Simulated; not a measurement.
**2H MoS₂, dielectric constant ε0 (ions relaxed)**

Reference value: 12.7 (measured, temperature not stated, not corrected to a static lattice, polycrystalline average of the tensor's eigenvalues; as tabulated in Petousis et al. (2017), doi:10.1038/sdata.2016.134).

| level (code) | value | cell (Å³/atom) |
|---|---|---|
| LDA | 12.9 | 16.99 |
| PBE | ___ | 21.66 |
| PBEsol | 12.0 | 17.92 |
| PBE-D3(BJ) | 12.9 | 17.31 |
| PBE-D4 | 12.7 | 17.46 |
| r²SCAN | ___ | 19.02 |

Problem. Fill in the missing entries.

Solution. 
- PBE, value: 9.73
- r²SCAN, value: 11.1

Differences against the reference: LDA +1.6 %, PBE -23 %, PBEsol -5.5 %, PBE-D3(BJ) +1.6 %, PBE-D4 0.0 %, r²SCAN -12.6 %.

Once the reference is moved by up to 5.0 % (a margin picked here for doubts on the reference and the settings, and for temperature and zero-point motion) and values within 1.7 % count as equal, the nearest can be PBE-D4 (0.0 %), LDA (+1.6 %), PBE-D3(BJ) (+1.6 %) or PBEsol (-5.5 %). Farthest off among them: PBE (-23 %).

The reference isn't brought to a static lattice, while the calculations are for one, so the differences are not the levels' errors alone. For crystals that are not cubic the mean over three axes is given. The crystal itself was run without spin with LDA, PBE, PBEsol, PBE-D3(BJ), PBE-D4, r²SCAN; a magnetic state was not tried in these runs. LDA: LDA has no dispersion term either, though it tends to give short spacings of layers, chains or molecules. PBE, PBEsol, r²SCAN: the cell comes from a level without a dispersion term, which matters for the spacing of layers, chains or molecules. PBE-D3(BJ), PBE-D4: the dispersion coefficients are held fixed in the derivatives. Each level is taken at its own relaxed cell. Cutoffs differ between the levels. The program's density-functional and Hartree–Fock values are scalar-relativistic unless marked +SOC, with PAW data made under PBE.

Differences are worked out from the printed values.
